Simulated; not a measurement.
CuI (zinc blende): measured values beside static-lattice DFT from the program (plane waves, PAW), each functional on its own relaxed cell.

Basis and source of the measured values:
- a, V: temperature not stated; as given in arXiv:2305.18931
- B₀: temperature not stated; as given in Abhijith M. Gopakumar, M. K. Gupta, R. Mittal et al., Physical Chemistry Chemical Physics (2017), arXiv:1612.07068
- gap: temperature not stated; as given in arXiv:2211.14644
- ε∞: temperature not stated; square of the low-frequency refractive index; as given in Yuwei Li, Jifeng Sun, David J. Singh, Physical Review Materials (2018), arXiv:1803.04771
- ΔH_f: room temperature; 298 K; as given in Amanda Wang, Ryan Kingsbury, Matthew McDermott et al., Scientific Reports (2021), doi:10.1038/s41598-021-94550-5

| quantity | measured | HSE06 | PBE | r²SCAN |
|---|---|---|---|---|
| a (Å) | 6.053 | 6.094 | 6.079 | 6.023 |
| V (Å³/atom) | 27.72 | 28.29 | 28.08 | 27.31 |
| B₀ (GPa) | 36.6 | 36.7 | 39.0 | 43.8 |
| gap (eV) | 3.12 | 2.60 | 1.10 | 1.67 |
| ε∞ | 4.84 | – | 6.37 | – |
| ΔH_f (eV/atom) | -0.35 | – | -0.14 | -0.19 |
| gap with spin–orbit coupling (eV) | 3.12 | – | 0.95 | 1.52 |

Where the basis is not the static lattice, differences also hold thermal and zero-point effects, which the calculations leave out.

All cells were relaxed under the symmetry of their starts (and spin orders); stability against distortions was not tested throughout. Rows with no word on spin ran without spin polarisation. Spin–orbit coupling is left out wherever it is not named.

Potentials: the later of the program's two PAW sets.

The program is a plane-wave DFT code.

Formation energies count from the lowest solids of the elements computed at the same level, not from gases.
